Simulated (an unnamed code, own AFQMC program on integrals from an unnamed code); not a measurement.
**C2H2 (singlet): quantum Monte Carlo beside coupled cluster at distance C1–C2 = 1.437 Å, cc-pVDZ**

How near does AFQMC come to the top of the ladder for C2H2 (singlet)?

Method: cc-pVDZ, frozen cores; program: unnamed code, Gaussian basis, and an in-house AFQMC program on its integrals; all values are calculated.

Plan: PBE (unrestricted); r2SCAN (unrestricted); PBE0 (unrestricted); B3LYP (unrestricted); wB97M-V (unrestricted); B2PLYP (unrestricted); CCSD(T) on RHF; CCSDT(Q) on RHF; Phaseless AFQMC, CISD trial on RHF; Free-projection AFQMC, CISD trial on RHF; Free-projection AFQMC, CID trial on RHF; Free-projection AFQMC, CISD trial on RHF; UHF; CCSD(T) on UHF; CCSDT(Q) on UHF; Phaseless AFQMC, CISD trial on UHF; Phaseless AFQMC, single-determinant trial on UHF; Free-projection AFQMC, CISD trial on UHF; Free-projection AFQMC, CID trial on UHF; Free-projection AFQMC, CISD trial on UHF.

5 further runs of the same task are left out: 1 for a known fault of the program, 4 that didn't finish.

**1. What is computed**

The geometry derives from a PBE0/def2-TZVP stationary point (not a proven minimum). One bond is set to the value named and the two fragments are kept rigid.

4 atoms, charge 0, spin multiplicity 1.

Atoms are counted from 1 here; the program's logs count them from 0.

Bond lengths: C1–C2 1.437 Å, C1–H3 1.088 Å, C1–H4 1.088 Å. Angles: C2–C1–H3 120.3°, C2–C1–H4 120.3°, H3–C1–H4 119.4°.

**2. PBE (unrestricted)**

in.yaml reads:

```yaml
crystal:
  periodic: [false, false, false]
  atoms:
    - {symbol: C, position_ang: [0.000000, 0.000000, 0.620354]}
    - {symbol: C, position_ang: [0.000000, 0.000000, -0.816646]}
    - {symbol: H, position_ang: [0.000000, -0.939613, 1.169515]}
    - {symbol: H, position_ang: [0.000000, 0.939613, 1.169515]}
basis:
  gaussian: {orbitals: cc-pVDZ}
magnetization: {spin_polarized: true, initial_magnetization: 0}
hamiltonian: {xc: {name: PBE}}
output: {orbitals: {seedname: orbitals}}
```

On the command line:

```console
dft run in.yaml --threads 1 --pin off --events-out ev --progress --plain --max-ram 1382MiB
```

Output:

```text
Functional definition: PBE
  name "PBE"
  cite "Perdew, Burke & Ernzerhof, Phys. Rev. Lett. 77, 3865 (1996) doi:10.1103/PhysRevLett.77.3865"
  parent pbe
  parameter kappa = 0.804
  parameter beta = 0.06672455060314922
  exchange = pbe_x(kappa = kappa, mu = beta*pi^2/3)
  correlation = pbe_c(beta = beta)
476 factors; their error is unknown
mean field evaluation 1: about -2094.7454 eV, gradient 3.0e1 eV
mean field evaluation 2: about -2079.2621 eV, gradient 5.7e1 eV
mean field evaluation 4: about -2099.0320 eV, gradient 3.0e0 eV
mean field evaluation 8: about -2099.0901 eV, gradient 5.2e-3 eV
mean field evaluation 16: about -2099.0719 eV, gradient 7.9e-6 eV
mean field -2099.07192366 eV, -77.1394703924 hartree, gradient 4.9e-6 eV, S^2 0.000000; 2 other end points of the search recorded, 0 dependent functions left out
reference -2099.07194544 eV, -77.1394711929 hartree; 7, 7 occupied and 31, 31 virtual orbitals, 476 factors
Total energy: -2099.07194544 eV, -77.1394711929 hartree
```

Wall time 0.9 s (1 thread of Arm Neoverse V2, shared host).

From the report: ⟨S²⟩ of the determinant 0.000 (pure singlet: 0.00).

**3. r2SCAN (unrestricted)**

in.yaml: that of step 2 with these lines changed.

```diff
@@ -10,3 +10,2 @@
 magnetization: {spin_polarized: true, initial_magnetization: 0}
-hamiltonian: {xc: {name: PBE}}
-output: {orbitals: {seedname: orbitals}}
+hamiltonian: {xc: {name: r2SCAN}}
```

Launched as before.

Output:

```text
Functional definition: r2SCAN
  name "r2SCAN"
  cite "Furness, Kaplan, Ning, Perdew & Sun, J. Phys. Chem. Lett. 11, 8208 (2020) doi:10.1021/acs.jpclett.0c02405"
  cite "Furness, Kaplan, Ning, Perdew & Sun, J. Phys. Chem. Lett. 11, 9248 (2020) doi:10.1021/acs.jpclett.0c03077"
  parent r2scan
  parameter k0 = 0.174
  parameter k1 = 0.065
  parameter a1 = 4.9479
  exchange = r2scan_x(k0 = k0, k1 = k1, a1 = a1)
  correlation = r2scan_c
476 factors; their error is unknown
mean field evaluation 1: about -2097.1388 eV, gradient 2.6e1 eV
mean field evaluation 2: about -2087.1434 eV, gradient 4.7e1 eV
mean field evaluation 4: about -2100.5678 eV, gradient 1.9e0 eV
mean field evaluation 8: about -2100.5747 eV, gradient 3.6e-2 eV
mean field evaluation 16: about -2100.5591 eV, gradient 4.5e-1 eV
mean field evaluation 32: about -2100.5747 eV, gradient 1.5e-5 eV
mean field -2100.57473263 eV, -77.1946976036 hartree, gradient 9.2e-6 eV, S^2 0.010967; 5 other end points of the search recorded, 0 dependent functions left out
reference -2100.57473869 eV, -77.1946978261 hartree; 7, 7 occupied and 31, 31 virtual orbitals, 476 factors
Total energy: -2100.57473869 eV, -77.1946978261 hartree
```

Run time: 5.5 s. Hardware: 1 thread of Arm Neoverse V2, shared host.

From the report: ⟨S²⟩ of the determinant 0.011 (pure singlet: 0.00).

**4. PBE0 (unrestricted)**

in.yaml: that of step 3 with these lines changed.

```diff
@@ -10,2 +10,3 @@
 magnetization: {spin_polarized: true, initial_magnetization: 0}
-hamiltonian: {xc: {name: r2SCAN}}
+hamiltonian: {xc: {name: PBE0}}
+output: {orbitals: {seedname: orbitals}}
```

Same command.

Output:

```text
Functional definition: PBE0
  name "PBE0"
  cite "Adamo & Barone, J. Chem. Phys. 110, 6158 (1999) doi:10.1063/1.478522"
  cite "Perdew, Burke & Ernzerhof, Phys. Rev. Lett. 77, 3865 (1996) doi:10.1103/PhysRevLett.77.3865"
  parent pbe
  parameter a = 0.25
  parameter kappa = 0.804
  parameter beta = 0.06672455060314922
  exchange = (1 - a)*pbe_x(kappa = kappa, mu = beta*pi^2/3) + a*exact_x
  correlation = pbe_c(beta = beta)
350 factors; integrals over basis functions are off by at most 9.8e-4 eV
mean field evaluation 1: about -2096.5528 eV, gradient 2.3e1 eV
mean field evaluation 2: about -2092.5845 eV, gradient 3.5e1 eV
mean field evaluation 4: about -2099.2242 eV, gradient 8.4e-1 eV
mean field evaluation 8: about -2099.2286 eV, gradient 3.2e-3 eV
mean field evaluation 16: about -2099.2286 eV, gradient 7.1e-6 eV
mean field -2099.22855841 eV, -77.1452266132 hartree, gradient 7.1e-6 eV, S^2 0.000000; 2 other end points of the search recorded, 0 dependent functions left out
reference -2099.22857453 eV, -77.1452272056 hartree; 7, 7 occupied and 31, 31 virtual orbitals, 350 factors
Total energy: -2099.22857453 eV, -77.1452272056 hartree
```

Wall time 0.72 s (1 thread of Arm Neoverse V2, shared host).

From the report: ⟨S²⟩ of the determinant 0.000 (pure singlet: 0.00).

**5. B3LYP (unrestricted)**

in.yaml: that of step 4 with these lines changed.

```diff
@@ -10,3 +10,2 @@
 magnetization: {spin_polarized: true, initial_magnetization: 0}
-hamiltonian: {xc: {name: PBE0}}
-output: {orbitals: {seedname: orbitals}}
+hamiltonian: {xc: {name: B3LYP}}
```

Same command.

Output, cut to the lines that bear on the results:

```text
Functional definition: B3LYP
  name "B3LYP"
  cite "Stephens, Devlin, Chabalowski & Frisch, J. Phys. Chem. 98, 11623 (1994) doi:10.1021/j100096a001"
  cite "Becke, Phys. Rev. A 38, 3098 (1988) doi:10.1103/PhysRevA.38.3098"
  cite "Lee, Yang & Parr, Phys. Rev. B 37, 785 (1988) doi:10.1103/PhysRevB.37.785"
  cite "Vosko, Wilk & Nusair, Can. J. Phys. 58, 1200 (1980) doi:10.1139/p80-159"
[...]
350 factors; integrals over basis functions are off by at most 9.8e-4 eV
[...]
mean field -2102.11891795 eV, -77.2514453673 hartree, gradient 8.9e-6 eV, S^2 0.000000; 2 other end points of the search recorded, 0 dependent functions left out
reference -2102.11907865 eV, -77.2514512730 hartree; 7, 7 occupied and 31, 31 virtual orbitals, 350 factors
Total energy: -2102.11907865 eV, -77.2514512730 hartree
```

Run time: 0.72 s. Hardware: 1 thread of Arm Neoverse V2, shared host.

From the report: ⟨S²⟩ of the determinant 0.000 (pure singlet: 0.00).

**6. wB97M-V (unrestricted)**

in.yaml: that of step 5 with these lines changed.

```diff
@@ -10,2 +10,3 @@
 magnetization: {spin_polarized: true, initial_magnetization: 0}
-hamiltonian: {xc: {name: B3LYP}}
+hamiltonian: {xc: {name: wB97M-V}}
+output: {orbitals: {seedname: orbitals}}
```

The command is unchanged.

Output, cut to the lines that bear on the results:

```text
Functional definition: wB97M-V
  name "wB97M-V"
  cite "Mardirossian & Head-Gordon, J. Chem. Phys. 144, 214110 (2016) doi:10.1063/1.4952647"
  cite "Becke, J. Chem. Phys. 107, 8554 (1997) doi:10.1063/1.475007"
  cite "Vydrov & Van Voorhis, J. Chem. Phys. 133, 244103 (2010) doi:10.1063/1.3521275"
  # Of w^i u^j: cxij and so on, Table III.
[...]
  gx(w, u) = 1 - cx + cx01*u + cx10*w
  gss(w, u) = css00 + css04*u^4 + css10*w + css20*w^2 + css43*w^4*u^3
  gos(w, u) = cos00 + cos10*w + (cos20 + cos21*u)*w^2 + (cos60 + cos61*u)*w^6
[...]
      + integral(e_c_pw_mod_opposite_spin*gos(b97_w_opposite, b97_u_opposite)) + vv10(b, c)
350 factors; integrals over basis functions are off by at most 9.8e-4 eV
118 factors; integrals over basis functions are off by at most 7.7e-6 eV
[...]
mean field -2101.06941401 eV, -77.2128768088 hartree, gradient 2.5e-5 eV, S^2 0.000000; 1 other end points of the search recorded, 0 dependent functions left out
reference -2101.06943839 eV, -77.2128777049 hartree; 7, 7 occupied and 31, 31 virtual orbitals, 350 factors
Total energy: -2101.06943839 eV, -77.2128777049 hartree
```

Run time: 2.2 s. Hardware: 1 thread of Arm Neoverse V2, shared host.

From the report: ⟨S²⟩ of the determinant 0.000 (pure singlet: 0.00).

**7. B2PLYP (unrestricted)**

in.yaml: that of step 6 with these lines changed.

```diff
@@ -10,3 +10,3 @@
 magnetization: {spin_polarized: true, initial_magnetization: 0}
-hamiltonian: {xc: {name: wB97M-V}}
-output: {orbitals: {seedname: orbitals}}
+hamiltonian: {xc: {name: B2PLYP}}
+correlation: {electrons: outside_noble_gas}
```

Launched as before.

Output, cut to the lines that bear on the results:

```text
Functional definition: B2PLYP
  name "B2PLYP"
  cite "Grimme, J. Chem. Phys. 124, 034108 (2006) doi:10.1063/1.2148954"
  cite "Becke, Phys. Rev. A 38, 3098 (1988) doi:10.1103/PhysRevA.38.3098"
  cite "Lee, Yang & Parr, Phys. Rev. B 37, 785 (1988) doi:10.1103/PhysRevB.37.785"
[...]
350 factors; integrals over basis functions are off by at most 9.8e-4 eV
[...]
mean field -2097.47312730 eV, -77.0807157100 hartree, gradient 6.2e-6 eV, S^2 0.000000; 6 other end points of the search recorded, 0 dependent functions left out
2 core orbitals not correlated: weight in the atoms' cores, before any rotation towards them, 1.000 or more for the frozen orbitals, at most 0.000 for the correlated occupied ones
reference -2097.47322932 eV, -77.0807194591 hartree; 5, 5 occupied and 31, 31 virtual orbitals, 350 factors
second order -8.28546634 eV of doubles, -0.00000000 eV of singles
Total energy: -2099.71030523 eV, -77.1629304824 hartree
```

Wall time 1.4 s (1 thread of Arm Neoverse V2, shared host).

From the report: ⟨S²⟩ of the determinant 0.000 (pure singlet: 0.00).

**8. CCSD(T) on RHF**

in.yaml: that of step 7 with these lines changed.

```diff
@@ -9,4 +9,3 @@
   gaussian: {orbitals: cc-pVDZ}
-magnetization: {spin_polarized: true, initial_magnetization: 0}
-hamiltonian: {xc: {name: B2PLYP}}
-correlation: {electrons: outside_noble_gas}
+magnetization: {spin_polarized: false}
+correlation: {method: ccsd_t, electrons: outside_noble_gas, hamiltonian_folder: ham}
```

Same command.

Output, cut to the lines that bear on the results:

```text
Functional definition: HF
  name "HF"
  cite "Fock, Z. Phys. 61, 126 (1930) doi:10.1007/BF01340294"
  parent pbe
[...]
350 factors; integrals over basis functions are off by at most 9.8e-4 eV
[...]
mean field -2088.55574632 eV, -76.7530080034 hartree, gradient 1.6e-6 eV, S^2 0.000000; 0 other end points of the search recorded, 0 dependent functions left out; unrestricted orbitals would lower it
2 core orbitals not correlated: weight in the atoms' cores, before any rotation towards them, 1.000 or more for the frozen orbitals, at most 0.000 for the correlated occupied ones
reference -2088.55574632 eV, -76.7530080034 hartree; 5, 5 occupied and 31, 31 virtual orbitals, 350 factors
second order -6.47100793 eV of doubles, -0.00000000 eV of singles
cycle   1  -6.96482610 eV  change   -4.9e-1 eV  update   8.1e-2
[...]
cycle  10  -7.35658151 eV  change   -2.8e-6 eV  update   5.6e-6
perturbative correction -0.29398839 eV, -0.0108038740 hartree
Total energy: -2096.20631622 eV, -77.0341612614 hartree
```

It took 0.3 s on 1 thread of Arm Neoverse V2, shared host.

From the report: correlation -7.6506 eV; T1 0.018; largest double amplitude 0.16.

This run also writes the integrals to the folder ham.

**9. CCSDT(Q) on RHF**

in.yaml: that of step 8 with these lines changed.

```diff
@@ -10,2 +10,2 @@
 magnetization: {spin_polarized: false}
-correlation: {method: ccsd_t, electrons: outside_noble_gas, hamiltonian_folder: ham}
+correlation: {method: ccsdt_q, electrons: outside_noble_gas}
```

Launched as before.

Output, cut to the lines that bear on the results:

```text
Functional definition: HF
  name "HF"
  cite "Fock, Z. Phys. 61, 126 (1930) doi:10.1007/BF01340294"
  parent pbe
[...]
699 factors; integrals over basis functions are off by at most 1.6e-7 eV
[...]
mean field -2088.55576021 eV, -76.7530085137 hartree, gradient 1.6e-6 eV, S^2 0.000000; 0 other end points of the search recorded, 0 dependent functions left out; unrestricted orbitals would lower it
2 core orbitals not correlated: weight in the atoms' cores, before any rotation towards them, 1.000 or more for the frozen orbitals, at most 0.000 for the correlated occupied ones
reference -2088.55576021 eV, -76.7530085137 hartree; 5, 5 occupied and 31, 31 virtual orbitals, 699 factors
second order -6.47103440 eV of doubles, -0.00000000 eV of singles
cycle   1  -6.96482494 eV  change   -4.9e-1 eV  update   9.3e-2
[...]
cycle  16  -7.67788993 eV  change   -1.0e-7 eV  update   4.6e-7
perturbative correction -0.02329127 eV, -0.0008559383 hartree
Total energy: -2096.25694140 eV, -77.0360217026 hartree
```

Run time: 2.6 s. Hardware: 1 thread of Arm Neoverse V2, shared host.

From the report: correlation -7.7012 eV; T1 0.018; largest double amplitude 0.17.

**10. Phaseless AFQMC, CISD trial on RHF**

It reads the integrals that the CCSD(T) run on this determinant wrote.

On the command line:

```console
afqmc ham --method phaseless --trial cisd --walkers 70 --populations 1 --least-time 40 --time-step 0.005 --steps-per-block 50 --equilibration-blocks 28 --max-blocks 300 --target-error 0.00038 --factor-cut 1e-05 --seed 6918 --release-times 0.24,0.51,0.99,1.62,2.4 --release-step 0.03 --release-every 4 --taylor-order 6
```

Output:

```text
orbitals 36  electrons 5 5  factors 283 of 350
reference energy -76.75300800 Eh
CCSD correlation -0.27034924 Eh in 10 cycles, weight of the determinant in the CISD state 0.8661
energy of the start -77.023357 Eh
 block  time / (1/Eh)  mean weight  energy / Eh
     1     0.250  0.9990  -77.019645
     2     0.500  0.9997  -77.023715
     3     0.750  1.0025  -77.025225
     4     1.000  1.0001  -77.029001
     5     1.250  0.9999  -77.029859
     6     1.500  0.9997  -77.027977
     7     1.750  0.9989  -77.033526
     8     2.000  1.0008  -77.032857
     9     2.250  1.0014  -77.045215
    10     2.500  1.0005  -77.042400
    17     4.250  1.0011  -77.035966
    25     6.250  1.0003  -77.036890
    33     8.250  0.9990  -77.033278
    41    10.250  0.9973  -77.033111
    49    12.250  0.9984  -77.032583
    57    14.250  0.9993  -77.030981
    65    16.250  0.9964  -77.031987
    73    18.250  0.9992  -77.034626
    81    20.250  1.0008  -77.047990
    89    22.250  1.0016  -77.047641
    97    24.250  0.9991  -77.025713
   105    26.250  1.0011  -77.035458
   113    28.250  1.0007  -77.034043
   121    30.250  0.9985  -77.053971
   129    32.250  1.0020  -77.033226
   137    34.250  1.0028  -77.043204
   145    36.250  1.0007  -77.035697
   153    38.250  1.0003  -77.033525
   161    40.250  1.0005  -77.030774
   169    42.250  0.9980  -77.044632
   177    44.250  0.9994  -77.027166
   185    46.250  0.9993  -77.034727
   193    48.250  1.0022  -77.032592
   201    50.250  1.0013  -77.034665
   209    52.250  1.0002  -77.036555
   217    54.250  0.9999  -77.030763
   225    56.250  1.0040  -77.026122
   233    58.250  0.9992  -77.030701
   241    60.250  0.9999  -77.028564
   249    62.250  1.0014  -77.028340
   257    64.250  1.0016  -77.029113
   265    66.250  1.0020  -77.038306
   273    68.250  1.0001  -77.028806
   281    70.250  0.9981  -77.046245
   289    72.250  1.0005  -77.033901
   297    74.250  1.0000  -77.041811
   305    76.250  0.9983  -77.036854
   313    78.250  1.0008  -77.040082
   321    80.250  0.9989  -77.038575
blocks merged  error / Eh  count
     1  0.000406  300
     2  0.000498  150
     4  0.000599  75
     8  0.000726  37
    16  0.000785  18
    32  0.000850  9
released: time / (1/Eh)  energy / Eh  error  mean overlap
  0.24  -77.036191  0.000888  0.9949
  0.51  -77.036378  0.000620  0.9899
  0.99  -77.035377  0.000627  1.0021
  1.62  -77.036894  0.000775  1.0067
  2.40  -77.036265  0.000780  1.0007
energy -77.036328 +/- 0.000785 Eh
```

Energy -2096.2653 ± 0.0214 eV. Caveats: constraint bias not in the error; error above the target.

**11. Free-projection AFQMC, CISD trial on RHF**

It reads the integrals that the CCSD(T) run on this determinant wrote.

On the command line:

```console
afqmc ham --method free --trial cisd --walkers 70 --time-step 0.03 --max-blocks 80 --target-error 0.00038 --factor-cut 1e-05 --seed 6697 --times 0,0.21,0.42,0.81,1.2,1.8,2.4,3 --taylor-order 8
```

Output:

```text
orbitals 36  electrons 5 5  factors 283 of 350
reference energy -76.75300800 Eh
CCSD correlation -0.27034924 Eh in 10 cycles, weight of the determinant in the CISD state 0.8661
repeat  energy at the last time / Eh  error
    10  -77.038003  0.003724
    20  -77.037691  0.002158
    30  -77.036610  0.001502
    40  -77.035439  0.001274
    50  -77.035623  0.001076
    60  -77.035887  0.001085
    70  -77.035655  0.000987
    80  -77.035299  0.000867
time / (1/Eh)  energy / Eh  error  mean overlap
  0.00  -77.023353  0.000416  1.1546
  0.21  -77.028556  0.000414  1.1616
  0.42  -77.031927  0.000395  1.1539
  0.81  -77.034181  0.000370  1.1606
  1.20  -77.035259  0.000455  1.1603
  1.80  -77.035695  0.000568  1.1644
  2.40  -77.036620  0.000666  1.1660
  3.00  -77.035299  0.000867  1.1822
energy -77.035299 +/- 0.000867 Eh
```

Energy -2096.2373 ± 0.0236 eV. Caveats: remainder of the start not in the error; error above the target.

**12. Free-projection AFQMC, CID trial on RHF (settings varied)**

It reads the integrals that the CCSD(T) run on this determinant wrote.

On the command line:

```console
afqmc ham --method free --trial cid --walkers 50 --time-step 0.05 --max-blocks 120 --target-error 0.00076 --factor-cut 0.0001 --seed 7790 --times 0.0,0.4,0.8,1.6,2.4 --taylor-order 6
```

Output:

```text
orbitals 36  electrons 5 5  factors 232 of 350
reference energy -76.75300800 Eh
CCSD correlation -0.27034738 Eh in 10 cycles, weight of the determinant in the CISD state 0.8661
repeat  energy at the last time / Eh  error
    10  -77.033937  0.001271
    20  -77.035722  0.001153
    30  -77.035359  0.000885
    40  -77.035812  0.000793
    50  -77.036100  0.000685
time / (1/Eh)  energy / Eh  error  mean overlap
  0.00  -77.022893  0.000506  1.1465
  0.40  -77.031944  0.000517  1.1572
  0.80  -77.034182  0.000568  1.1664
  1.60  -77.035811  0.000763  1.1762
  2.40  -77.035995  0.000673  1.1930
energy -77.035995 +/- 0.000673 Eh
```

Energy -2096.2562 ± 0.0183 eV. Caveats: remainder of the start not in the error.

**13. Free-projection AFQMC, CISD trial on RHF (settings varied)**

It reads the integrals that the CCSD(T) run on this determinant wrote.

On the command line:

```console
afqmc ham --method free --trial cisd --walkers 50 --time-step 0.05 --max-blocks 30 --target-error 0.00076 --factor-cut 1e-05 --seed 7196 --times 0.0,0.2,0.4,0.8,1.2 --taylor-order 4
```

Output:

```text
orbitals 36  electrons 5 5  factors 283 of 350
reference energy -76.75300800 Eh
CCSD correlation -0.27034924 Eh in 10 cycles, weight of the determinant in the CISD state 0.8661
repeat  energy at the last time / Eh  error
    10  -77.034495  0.001455
    20  -77.035400  0.001151
    30  -77.035198  0.000913
time / (1/Eh)  energy / Eh  error  mean overlap
  0.00  -77.023281  0.000737  1.1570
  0.20  -77.029006  0.000746  1.1502
  0.40  -77.031904  0.000733  1.1464
  0.80  -77.035097  0.000983  1.1308
  1.20  -77.035198  0.000913  1.1412
energy -77.035198 +/- 0.000913 Eh
```

Energy -2096.2345 ± 0.0248 eV. Caveats: remainder of the start not in the error.

**14. UHF**

in.yaml: that of step 9 with these lines changed.

```diff
@@ -9,3 +9,4 @@
   gaussian: {orbitals: cc-pVDZ}
-magnetization: {spin_polarized: false}
-correlation: {method: ccsdt_q, electrons: outside_noble_gas}
+magnetization: {spin_polarized: true, initial_magnetization: 0}
+hamiltonian: {xc: hf}
+output: {orbitals: {seedname: orbitals}}
```

On the command line:

```console
dft run in.yaml --threads 1 --pin off --events-out ev --progress --plain --max-ram 1382MiB
```

Output:

```text
Functional definition: HF
  name "HF"
  cite "Fock, Z. Phys. 61, 126 (1930) doi:10.1007/BF01340294"
  parent pbe
  exchange = exact_x
  correlation = 0
350 factors; integrals over basis functions are off by at most 9.8e-4 eV
mean field evaluation 1: about -2087.1907 eV, gradient 1.4e1 eV
mean field evaluation 2: about -2087.1923 eV, gradient 1.4e1 eV
mean field evaluation 4: about -2088.5015 eV, gradient 2.1e0 eV
mean field evaluation 8: about -2088.5557 eV, gradient 6.7e-4 eV
mean field evaluation 16: about -2088.6290 eV, gradient 2.4e-1 eV
mean field evaluation 32: about -2088.6630 eV, gradient 1.5e-1 eV
mean field evaluation 64: about -2077.6054 eV, gradient 1.9e1 eV
mean field evaluation 96: about -2088.5557 eV, gradient 1.9e-2 eV
mean field -2088.66504214 eV, -76.7570245508 hartree, gradient 1.3e-5 eV, S^2 0.492099; 4 other end points of the search recorded, 0 dependent functions left out
reference -2088.66504214 eV, -76.7570245508 hartree; 7, 7 occupied and 31, 31 virtual orbitals, 350 factors
Total energy: -2088.66504214 eV, -76.7570245508 hartree
```

Wall time 0.36 s (1 thread of Arm Neoverse V2, shared host).

From the report: ⟨S²⟩ of the determinant 0.492 (pure singlet: 0.00).

(Part 1 of 2 ends here.)
